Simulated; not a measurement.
# BH− (doublet): one geometry, many settings at distance B1–H2 = 1.381 Å, part 2 of 2

Gaussian basis; the settings change from run to run. Earlier steps stand in the parts before.

**9. CCSDT(Q)/B on UHF/6-31++G****

in.yaml reads:

```yaml
crystal:
  periodic: [false, false, false]
  atoms:
    - {symbol: B, position_ang: [0.000000, 0.000000, 0.000000]}
    - {symbol: H, position_ang: [0.000000, 0.000000, 1.381000]}
basis:
  gaussian: {orbitals: "6-31++G**"}
total_charge: -1
magnetization: {spin_polarized: true, initial_magnetization: 1}
hamiltonian: {pseudopotentials: {relativity: scalar}}
correlation: {method: ccsdt_q_b, electrons: outside_noble_gas, diis_vectors: 12}
```

Started as:

```console
$ dft run in.yaml --threads 1 --pin off --events-out ev --progress --plain --max-ram 2393MiB
```

The log of the run:

```text
Functional definition: HF
  name "HF"
  cite "Fock, Z. Phys. 61, 126 (1930) doi:10.1007/BF01340294"
  parent pbe
  exchange = exact_x
  correlation = 0
378 factors; integrals over basis functions are off by at most 2.1e-7 eV
mean field evaluation 1: about -681.4215 eV, gradient 9.6e0 eV
mean field evaluation 2: about -681.4225 eV, gradient 9.6e0 eV
mean field evaluation 4: about -683.1539 eV, gradient 1.6e0 eV
mean field evaluation 8: about -683.2452 eV, gradient 1.3e-1 eV
mean field evaluation 16: about -683.2723 eV, gradient 3.8e-1 eV
mean field evaluation 32: about -683.2459 eV, gradient 5.5e-2 eV
mean field evaluation 64: about -683.2461 eV, gradient 3.5e-3 eV
mean field evaluation 96: about -682.6559 eV, gradient 5.4e0 eV
mean field evaluation 128: about -680.7378 eV, gradient 3.5e0 eV
mean field evaluation 160: about -683.2458 eV, gradient 6.2e-2 eV
mean field evaluation 192: about -681.9178 eV, gradient 8.2e-2 eV
mean field evaluation 224: about -683.2461 eV, gradient 6.5e-4 eV
mean field evaluation 256: about -681.3834 eV, gradient 9.3e-4 eV
mean field evaluation 288: about -681.5249 eV, gradient 3.8e-1 eV
mean field evaluation 320: about -680.7305 eV, gradient 8.2e-2 eV
mean field evaluation 352: about -680.6625 eV, gradient 1.7e0 eV
mean field evaluation 384: about -680.1086 eV, gradient 1.9e-1 eV
mean field evaluation 416: about -680.0486 eV, gradient 1.8e-1 eV
mean field evaluation 448: about -681.5276 eV, gradient 1.9e-1 eV
mean field evaluation 480: about -681.7927 eV, gradient 9.6e-1 eV
mean field evaluation 512: about -681.2693 eV, gradient 7.3e-1 eV
mean field evaluation 544: about -677.3004 eV, gradient 7.4e0 eV
mean field evaluation 576: about -680.1187 eV, gradient 2.5e-1 eV
mean field evaluation 608: about -681.2725 eV, gradient 6.2e-1 eV
mean field evaluation 640: about -681.0861 eV, gradient 6.4e-1 eV
mean field evaluation 672: about -680.5499 eV, gradient 7.8e-2 eV
mean field evaluation 704: about -680.7318 eV, gradient 1.7e-3 eV
mean field evaluation 736: about -679.8926 eV, gradient 5.4e0 eV
mean field evaluation 768: about -683.2460 eV, gradient 1.8e-2 eV
mean field -683.27738777 eV, -25.1099808586 hartree, gradient 2.1e-6 eV, S^2 0.994409; 23 other end points of the search recorded, 0 dependent functions left out
determinant -683.27738777 eV, -25.1099808586 hartree, with singles and doubles -685.71218105 eV, -25.1994578611 hartree
determinant -681.90115566 eV, -25.0594052614 hartree, with singles and doubles -684.23585063 eV, -25.1452037188 hartree
determinant -681.65861365 eV, -25.0504920067 hartree, with singles and doubles -684.02666949 eV, -25.1375164540 hartree
determinant -681.60559436 eV, -25.0485435840 hartree, with singles and doubles -684.06549939 eV, -25.1389434264 hartree
determinant -681.51210687 eV, -25.0451079819 hartree, with singles and doubles -684.17682195 eV, -25.1430344551 hartree
determinant -681.38340656 eV, -25.0403783328 hartree, with singles and doubles -683.45331696 eV, -25.1164461371 hartree
determinant -680.93754750 eV, -25.0239933148 hartree, with singles and doubles -683.45017471 eV, -25.1163306614 hartree
determinant -680.73183517 eV, -25.0164335261 hartree, with singles and doubles -682.46029844 eV, -25.0799533795 hartree
determinant -680.54862738 eV, -25.0097007636 hartree, with singles and doubles -682.96679805 eV, -25.0985668968 hartree
determinant -680.28821874 eV, -25.0001309228 hartree, with singles and doubles -681.94685482 eV, -25.0610846745 hartree
determinant -680.06128401 eV, -24.9917912251 hartree, with singles and doubles -682.75964801 eV, -25.0909542732 hartree
determinant -680.04646951 eV, -24.9912468025 hartree, with singles and doubles -682.07061564 eV, -25.0656328005 hartree
determinant -679.99154355 eV, -24.9892283106 hartree, with singles and doubles -682.86226195 eV, -25.0947252659 hartree
determinant -683.24606758 eV, -25.1088298627 hartree, with singles and doubles -685.74366397 eV, -25.2006148370 hartree
determinant -683.27738777 eV, -25.1099808586 hartree, with singles and doubles -685.73897142 eV, -25.2004423892 hartree
determinant -683.24606758 eV, -25.1088298627 hartree, with singles and doubles -685.74383696 eV, -25.2006211945 hartree
mean field evaluation 800: about -683.2461 eV, gradient 4.7e-6 eV
1 core orbitals not correlated: weight in the atoms' cores, before any rotation towards them, 1.000 or more for the frozen orbitals, at most 0.000 for the correlated occupied ones
reference -683.24606758 eV, -25.1088298627 hartree; 3, 2 occupied and 21, 22 virtual orbitals, 378 factors
second order -1.91656330 eV of doubles, -0.00000000 eV of singles
cycle   1  -2.28415616 eV  change   -3.7e-1 eV  update   6.6e-2
cycle   2  -2.55543159 eV  change   -2.7e-1 eV  update   3.5e-2
cycle   3  -2.58840734 eV  change   -3.3e-2 eV  update   1.3e-2
cycle   4  -2.59643084 eV  change   -8.0e-3 eV  update   6.4e-3
cycle   5  -2.59821016 eV  change   -1.8e-3 eV  update   2.8e-3
cycle   6  -2.59774061 eV  change    4.7e-4 eV  update   1.5e-3
cycle   7  -2.59829246 eV  change   -5.5e-4 eV  update   6.1e-4
cycle   8  -2.59856169 eV  change   -2.7e-4 eV  update   3.0e-4
cycle   9  -2.59844875 eV  change    1.1e-4 eV  update   1.6e-4
cycle  10  -2.59835390 eV  change    9.5e-5 eV  update   7.5e-5
cycle  11  -2.59840810 eV  change   -5.4e-5 eV  update   3.6e-5
cycle  12  -2.59842931 eV  change   -2.1e-5 eV  update   1.7e-5
cycle  13  -2.59841488 eV  change    1.4e-5 eV  update   7.3e-6
cycle  14  -2.59841646 eV  change   -1.6e-6 eV  update   3.7e-6
cycle  15  -2.59841605 eV  change    4.2e-7 eV  update   1.8e-6
cycle  16  -2.59841631 eV  change   -2.6e-7 eV  update   9.4e-7
cycle  17  -2.59841577 eV  change    5.4e-7 eV  update   5.3e-7
perturbative correction -0.00235839 eV, -0.0000866691 hartree
Total energy: -685.84684174 eV, -25.2044065502 hartree
Relativity: scalar
```

Wall time 3 s (1 thread of Arm Neoverse V2, shared host).

From the report: ⟨S²⟩ of the determinant 0.756 (pure doublet: 0.75); correlation -2.6008 eV; T1 0.019; largest double amplitude 0.08.

**10. CCSDT(Q) on ROHF/cc-pVTZ-DK**

in.yaml reads:

```yaml
crystal:
  periodic: [false, false, false]
  atoms:
    - {symbol: B, position_ang: [0.000000, 0.000000, 0.000000]}
    - {symbol: H, position_ang: [0.000000, 0.000000, 1.381000]}
basis:
  gaussian: {orbitals: cc-pVTZ-DK}
total_charge: -1
magnetization: {spin_polarized: false, initial_magnetization: 1}
correlation: {method: ccsdt_q, electrons: valence, diis_vectors: 2}
scf: {lower_state_search: light}
```

The command is unchanged.

The log of the run:

```text
Functional definition: HF
  name "HF"
  cite "Fock, Z. Phys. 61, 126 (1930) doi:10.1007/BF01340294"
  parent pbe
  exchange = exact_x
  correlation = 0
486 factors; integrals over basis functions are off by at most 2.1e-7 eV
mean field evaluation 1: about -682.0713 eV, gradient 1.1e1 eV
mean field evaluation 2: about -682.0748 eV, gradient 1.1e1 eV
mean field evaluation 4: about -683.0989 eV, gradient 1.5e0 eV
mean field evaluation 8: about -683.1207 eV, gradient 1.0e-3 eV
mean field evaluation 16: about -683.1205 eV, gradient 2.1e-1 eV
mean field evaluation 32: about -683.1191 eV, gradient 3.2e-1 eV
mean field evaluation 64: about -683.1207 eV, gradient 1.3e-2 eV
mean field -683.12066419 eV, -25.1042213733 hartree, gradient 1.3e-6 eV, S^2 0.750000; 3 other end points of the search recorded, 0 dependent functions left out
mean field evaluation 96: about -683.1874 eV, gradient 1.2e0 eV
mean field evaluation 128: about -683.2198 eV, gradient 1.2e-2 eV
determinant -683.12066419 eV, -25.1042213733 hartree, with singles and doubles -686.31167569 eV, -25.2214888827 hartree
determinant -680.43674129 eV, -25.0055890258 hartree, with singles and doubles -683.63441098 eV, -25.1231012193 hartree
1 core orbitals not correlated: weight in the atoms' cores, before any rotation towards them, 1.000 or more for the frozen orbitals, at most 0.000 for the correlated occupied ones
reference -683.12066419 eV, -25.1042213733 hartree; 3, 2 occupied and 40, 41 virtual orbitals, 486 factors
second order -2.43128559 eV of doubles, -0.05524365 eV of singles
cycle   1  -2.89643173 eV  change   -4.1e-1 eV  update   6.4e-2
cycle   2  -3.18691486 eV  change   -2.9e-1 eV  update   3.1e-2
cycle   3  -3.21467391 eV  change   -2.8e-2 eV  update   1.1e-2
cycle   4  -3.22946036 eV  change   -1.5e-2 eV  update   6.1e-3
cycle   5  -3.22748466 eV  change    2.0e-3 eV  update   2.8e-3
cycle   6  -3.22574959 eV  change    1.7e-3 eV  update   1.4e-3
cycle   7  -3.22355852 eV  change    2.2e-3 eV  update   7.3e-4
cycle   8  -3.22350869 eV  change    5.0e-5 eV  update   3.3e-4
cycle   9  -3.22333034 eV  change    1.8e-4 eV  update   1.7e-4
cycle  10  -3.22336007 eV  change   -3.0e-5 eV  update   8.1e-5
cycle  11  -3.22333324 eV  change    2.7e-5 eV  update   4.3e-5
cycle  12  -3.22332944 eV  change    3.8e-6 eV  update   2.7e-5
cycle  13  -3.22330802 eV  change    2.1e-5 eV  update   1.5e-5
cycle  14  -3.22330026 eV  change    7.8e-6 eV  update   9.7e-6
cycle  15  -3.22329248 eV  change    7.8e-6 eV  update   5.9e-6
cycle  16  -3.22329325 eV  change   -7.7e-7 eV  update   2.9e-6
cycle  17  -3.22329390 eV  change   -6.5e-7 eV  update   1.6e-6
cycle  18  -3.22329512 eV  change   -1.2e-6 eV  update   8.3e-7
cycle  19  -3.22329574 eV  change   -6.2e-7 eV  update   5.0e-7
cycle  20  -3.22329622 eV  change   -4.8e-7 eV  update   3.4e-7
cycle  21  -3.22329642 eV  change   -2.0e-7 eV  update   2.2e-7
perturbative correction -0.00269523 eV, -0.0000990478 hartree
Total energy: -686.34665584 eV, -25.2227743796 hartree
Relativity: scalar
```

Run time: 10 s. Hardware: 1 thread of Arm Neoverse V2, shared host.

From the report: correlation -3.2260 eV; T1 0.020; largest double amplitude 0.10.

**11. All runs side by side**

Where basis and cores are those of an earlier FCI/aug-cc-pVDZ run (-686.1618 eV), and the state is the same kind, the miss against it is given.

```
                                             level         correlated  functions  energy (eV)  from FCI (meV)    time
                               CCSD on ROHF/STO-3G  outside noble gas          6    -667.6246                  0.18 s
                                 MP2 on ROHF/6-31G                all         11    -682.7505                  0.12 s
                       CCSD(T) on ROHF/aug-cc-pVDZ  outside noble gas         32    -686.1293            32.5  0.78 s
BCCD(T)/cc-pVTZ (on PBE0 orbitals, relativity set)            valence         44    -686.3021                   2.3 s
 MRCISD+Q(3,2)/def2-mTZVP (mean of several states)                all         22    -684.5008                  0.36 s
            CCSDT(Q)/aug-cc-pVDZ (on PBE orbitals)            valence         32    -686.1385            23.3   4.4 s
                                      CISD/cc-pVTZ  outside noble gas         44    -685.9497                  0.69 s
      CCSDT(Q)/B on UHF/6-31++G** (relativity set)  outside noble gas         25    -685.8468                     3 s
                       CCSDT(Q) on ROHF/cc-pVTZ-DK            valence         44    -686.3467                    10 s
```

**12. Outcome**

What follows sums up all 2 parts.

| quantity | value |
| --- | --- |
| runs | 9 |
| quickest | MP2 on ROHF/6-31G, 0.12 s |
| slowest | CCSDT(Q) on ROHF/cc-pVTZ-DK, 10 s |

Total energies in different bases, with other cores or another treatment of relativity can't be set against each other. CCSDT(Q) on ROHF/cc-pVTZ-DK took 84 times as long as MP2 on ROHF/6-31G; the jobs differ in more than the method. Among the correlated runs with a miss given, it spans +23 to +32 meV. Cores frozen from Kohn-Sham orbitals shift the total energy.
